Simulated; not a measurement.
# NH₂O (quartet): correlated methods under varied settings at distance O1–H3 along a hydrogen transfer = 0.960 Å

Aim: run NH₂O (quartet) at one geometry under a spread of methods and options, and see what each costs and gives.

Method: the settings change from run to run; program: unnamed code, Gaussian basis.

8 further runs of the same task are left out: 8 that didn't finish.

### Step 1. The geometry

The geometry derives from fragments relaxed apart (PBE0/def2-TZVP) and kept rigid, so it is no stationary point. A hydrogen atom is moved between rigid fragments.

4 atoms, charge 0, spin multiplicity 4.

Atoms are counted from 1 here; the program's logs count them from 0.

Bond lengths: O1–H2 0.960 Å, O1–H3 0.960 Å. Angles: H2–O1–H3 105.1°.

### Step 2. CCSD(T) on UHF/cc-pVDZ

File in.yaml:

```yaml
crystal:
  periodic: [false, false, false]
  atoms:
    - {symbol: O, position_ang: [-1.140372, -0.029165, 0.000000]}
    - {symbol: H, position_ang: [-1.389682, 0.897410, 0.000000]}
    - {symbol: H, position_ang: [-0.180843, -0.029165, 0.000000]}
    - {symbol: N, position_ang: [1.415628, -0.029165, 0.000000]}
basis:
  gaussian: {orbitals: cc-pVDZ}
magnetization: {spin_polarized: true, initial_magnetization: 3}
correlation: {method: ccsd_t, electrons: all, diis_vectors: 12}
```

The run is started by

```sh
$ dft run in.yaml --threads 1 --pin off --events-out ev --progress --plain --max-ram 2393MiB
```

Log:

```text
Functional definition: HF
  name "HF"
  cite "Fock, Z. Phys. 61, 126 (1930) doi:10.1007/BF01340294"
  parent pbe
  exchange = exact_x
  correlation = 0
352 factors; integrals over basis functions are off by at most 1.5e-3 eV
mean field evaluation 1: about -3545.8865 eV, gradient 2.3e1 eV
mean field evaluation 2: about -3545.9110 eV, gradient 2.3e1 eV
mean field evaluation 4: about -3548.2897 eV, gradient 2.4e0 eV
mean field evaluation 8: about -3548.3690 eV, gradient 1.5e-1 eV
mean field evaluation 16: about -3547.6913 eV, gradient 1.2e1 eV
mean field -3548.36935198 eV, -130.4001685140 hartree, gradient 5.7e-6 eV, S^2 3.756681; 0 other end points of the search recorded, 0 dependent functions left out
reference -3548.36935198 eV, -130.4001685140 hartree; 10, 7 occupied and 28, 31 virtual orbitals, 352 factors
second order -7.65526345 eV of doubles, -0.00000000 eV of singles
cycle   1  -8.11190641 eV  change   -4.6e-1 eV  update   4.8e-2
cycle   2  -8.30410887 eV  change   -1.9e-1 eV  update   1.4e-2
cycle   3  -8.33404525 eV  change   -3.0e-2 eV  update   7.3e-3
cycle   4  -8.33422958 eV  change   -1.8e-4 eV  update   2.9e-3
cycle   5  -8.33410049 eV  change    1.3e-4 eV  update   1.6e-3
cycle   6  -8.33426912 eV  change   -1.7e-4 eV  update   6.5e-4
cycle   7  -8.33419252 eV  change    7.7e-5 eV  update   2.0e-4
cycle   8  -8.33420080 eV  change   -8.3e-6 eV  update   7.6e-5
cycle   9  -8.33420327 eV  change   -2.5e-6 eV  update   2.5e-5
cycle  10  -8.33420038 eV  change    2.9e-6 eV  update   8.9e-6
perturbative correction -0.11859722 eV, -0.0043583673 hartree
Total energy: -3556.82214957 eV, -130.7108030960 hartree
```

Wall time 0.87 s (1 thread of Arm Neoverse V2, shared host).

From the report: ⟨S²⟩ of the determinant 3.757 (pure quartet: 3.75); correlation -8.4528 eV; T1 0.008; largest double amplitude 0.05.

### Step 3. HF/cc-pVDZ

Edit in.yaml of step 2 so:

```diff
@@ -9,3 +9,4 @@
   gaussian: {orbitals: cc-pVDZ}
-magnetization: {spin_polarized: true, initial_magnetization: 3}
-correlation: {method: ccsd_t, electrons: all, diis_vectors: 12}
+magnetization: {spin_polarized: false, initial_magnetization: 3}
+hamiltonian: {xc: hf}
+output: {forces: true, orbitals: {seedname: orbitals}}
```

Launched as before.

Log, shortened:

```text
Functional definition: HF
  name "HF"
  cite "Fock, Z. Phys. 61, 126 (1930) doi:10.1007/BF01340294"
  parent pbe
[...]
352 factors; integrals over basis functions are off by at most 1.5e-3 eV
[...]
mean field -3548.27372600 eV, -130.3966543241 hartree, gradient 2.0e-5 eV, S^2 3.750000; 0 other end points of the search recorded, 0 dependent functions left out
[...]
reference -3548.27372600 eV, -130.3966543241 hartree; 10, 7 occupied and 28, 31 virtual orbitals, 352 factors
Total energy: -3548.27372600 eV, -130.3966543241 hartree
Atom 0 at    -1.140372    -0.029165     0.000000 Å, force     0.013132     0.702212     0.000000 eV/Å
Atom 1 at    -1.389682     0.897410     0.000000 Å, force     0.214098    -0.729310     0.000000 eV/Å
Atom 2 at    -0.180843    -0.029165     0.000000 Å, force    -2.042940     0.033015    -0.000000 eV/Å
Atom 3 at     1.415628    -0.029165     0.000000 Å, force     1.815710    -0.005918    -0.000000 eV/Å
Dipole moment:     0.340941     0.330178     0.000000 e Å
```

Run time: 0.18 s. Hardware: 1 thread of Arm Neoverse V2, shared host.

### Step 4. CCSD(T) on ROHF/6-31++G**

Edit in.yaml of step 3 so:

```diff
@@ -8,5 +8,6 @@
 basis:
-  gaussian: {orbitals: cc-pVDZ}
+  gaussian: {orbitals: "6-31++G**"}
 magnetization: {spin_polarized: false, initial_magnetization: 3}
-hamiltonian: {xc: hf}
-output: {forces: true, orbitals: {seedname: orbitals}}
+correlation: {method: ccsd_t, electrons: valence}
+scf: {omitted_lower_state_checks: [cluster_reference]}
+output: {forces: true}
```

The command is unchanged.

Log, shortened:

```text
Functional definition: HF
  name "HF"
  cite "Fock, Z. Phys. 61, 126 (1930) doi:10.1007/BF01340294"
  parent pbe
[...]
454 factors; integrals over basis functions are off by at most 1.2e-3 eV
[...]
mean field -3548.21901218 eV, -130.3946436283 hartree, gradient 8.5e-7 eV, S^2 3.750000; 0 other end points of the search recorded, 0 dependent functions left out
2 core orbitals not correlated: weight in the atoms' cores, before any rotation towards them, 1.000 or more for the frozen orbitals, at most 0.000 for the correlated occupied ones
reference -3548.21901218 eV, -130.3946436283 hartree; 8, 5 occupied and 40, 43 virtual orbitals, 454 factors
second order -7.63854366 eV of doubles, -0.06469975 eV of singles
cycle   1  -8.12598511 eV  change   -4.2e-1 eV  update   6.1e-2
[...]
cycle  12  -8.37545899 eV  change   -1.1e-6 eV  update   3.0e-6
perturbative correction -0.13544143 eV, -0.0049773809 hartree
[...]
Total energy: -3556.72991261 eV, -130.7074134501 hartree
Atom 0 at    -1.140372    -0.029165     0.000000 Å, force    -0.821852    -0.171431    -0.000000 eV/Å
Atom 1 at    -1.389682     0.897410     0.000000 Å, force    -0.152542     0.219236    -0.000000 eV/Å
Atom 2 at    -0.180843    -0.029165     0.000000 Å, force    -0.433616    -0.022241     0.000000 eV/Å
Atom 3 at     1.415628    -0.029165     0.000000 Å, force     1.408010    -0.025564     0.000000 eV/Å
Dipole moment:     0.330819     0.355562    -0.000000 e Å
Checks for a lower state left out: cluster_reference
```

Wall time 6 s (1 thread of Arm Neoverse V2, shared host).

From the report: correlation -8.5109 eV; T1 0.016; largest double amplitude 0.04.

### Step 5. CCSDT/6-31G*

File in.yaml:

```yaml
crystal:
  periodic: [false, false, false]
  atoms:
    - {symbol: O, position_ang: [-1.140372, -0.029165, 0.000000]}
    - {symbol: H, position_ang: [-1.389682, 0.897410, 0.000000]}
    - {symbol: H, position_ang: [-0.180843, -0.029165, 0.000000]}
    - {symbol: N, position_ang: [1.415628, -0.029165, 0.000000]}
basis:
  gaussian: {orbitals: "6-31G*"}
magnetization: {spin_polarized: true, initial_magnetization: 3}
hamiltonian: {xc: {name: PBE0}}
correlation: {method: ccsdt, electrons: all}
accuracy: high
```

The command is unchanged.

Log, shortened:

```text
Functional definition: PBE0
  name "PBE0"
  cite "Adamo & Barone, J. Chem. Phys. 110, 6158 (1999) doi:10.1063/1.478522"
  cite "Perdew, Burke & Ernzerhof, Phys. Rev. Lett. 77, 3865 (1996) doi:10.1103/PhysRevLett.77.3865"
  parent pbe
[...]
598 factors; integrals over basis functions are off by at most 3.1e-9 eV
[...]
mean field -3560.41306820 eV, -130.8427669219 hartree, gradient 4.8e-8 eV, S^2 3.753571; 0 other end points of the search recorded, 0 dependent functions left out
reference -3547.50208043 eV, -130.3682968726 hartree; 10, 7 occupied and 24, 27 virtual orbitals, 598 factors
second order -7.43435497 eV of doubles, -0.17496847 eV of singles
cycle   1  -7.90991250 eV  change   -3.0e-1 eV  update   5.7e-2
[...]
cycle  26  -8.24252689 eV  change  -2.3e-10 eV  update   1.5e-9
Total energy: -3555.74460732 eV, -130.6712041489 hartree
```

Wall time 25 s (1 thread of Arm Neoverse V2, shared host); peak memory 0.36 GiB.

From the report: ⟨S²⟩ of the determinant 3.754 (pure quartet: 3.75); correlation -8.2425 eV; T1 0.012; largest double amplitude 0.05. The orbitals are Kohn-Sham ones, so correlation energy and T1 don't compare with those on Hartree-Fock orbitals.

### Step 6. The runs in one table

Where basis and cores are those of an earlier UCCSDT(Q)/cc-pVDZ run (-3556.7479 eV), and the state is the same kind, the miss against it is given.

```csv
level,correlated,functions,energy (eV),from UCCSDT(Q) (meV),time
CCSD(T) on UHF/cc-pVDZ,all,38,-3556.8221,,0.87 s
HF/cc-pVDZ,,38,-3548.2737,8474.2,0.18 s
CCSD(T) on ROHF/6-31++G**,valence,50,-3556.7299,,6 s
CCSDT/6-31G* (on PBE0 orbitals),all,34,-3555.7446,,25 s
```

### Step 7. Outcome

| quantity | value |
| --- | --- |
| runs | 4 |
| quickest | HF/cc-pVDZ, 0.18 s |
| slowest | CCSDT/6-31G* (on PBE0 orbitals), 25 s |

In words: Total energies in different bases, with other cores or another treatment of relativity can't be set against each other. CCSDT/6-31G* (on PBE0 orbitals) took 139 times as long as HF/cc-pVDZ; the jobs differ in more than the method. Hartree-Fock, CASSCF and CASCI lack dynamic correlation by design.
